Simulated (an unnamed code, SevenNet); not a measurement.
# Ladder of methods for the lattice constant a of cubic ReO3

Reference value: 3.750 Å (measured, 12 K, zero-point motion not removed; as tabulated in Božin et al. (2012), arXiv:1206.7116).

```
level (code)                   value (Å)  difference (%)
-----------------------------  ---------  --------------
SevenNet-l3i5                      3.793           +1.15
LDA (unnamed code)                       3.723           -0.72
PBE (unnamed code)                       3.775           +0.67
PBE+SOC (unnamed code)                   3.775           +0.67
PBE-D4 (unnamed code)                    3.761           +0.29
r²SCAN (unnamed code)                    3.746           -0.11
B3LYP (VWN-RPA form) (unnamed code)      3.758           +0.21
PBE0 (unnamed code)                      3.727           -0.61
Hartree–Fock (unnamed code)              3.687           -1.68
```

Once the reference is moved by up to 0.33 % (a margin picked here for doubts on the reference and the settings, and for temperature and zero-point motion) and values within 0.10 % count as equal, the nearest can be r²SCAN (-0.11 %), B3LYP (VWN-RPA form) (+0.21 %), PBE-D4 (+0.29 %) or PBE0 (-0.61 %). By the same margin the farthest can be Hartree–Fock (-1.68 %) or SevenNet-l3i5 (+1.15 %).

The reference isn't brought to a static lattice, while the calculations are for one, so the differences are not the levels' errors alone. In most solids a static lattice is a little smaller than the measured one, but ReO3 shrinks on heating at low temperature, so that rule need not hold here. The crystal itself was run without spin with LDA, PBE, PBE-D4, r²SCAN, B3LYP (VWN-RPA form), PBE0, Hartree–Fock; a magnetic state was not tried in these runs. Density-functional levels without +SOC have no spin–orbit coupling. B3LYP (VWN-RPA form), PBE0, Hartree–Fock: the run has no spin polarisation, so it can have missed a magnetic state. Cutoffs and k meshes differ between the levels. The unnamed code's density-functional and Hartree–Fock values are scalar-relativistic unless marked +SOC, with PAW data made under PBE.

Machine-learned potentials (SevenNet-l3i5) are trained on DFT data: a solid inside that data is no test of them.

Differences are worked out from the printed values.

The unnamed code is an electronic-structure program.
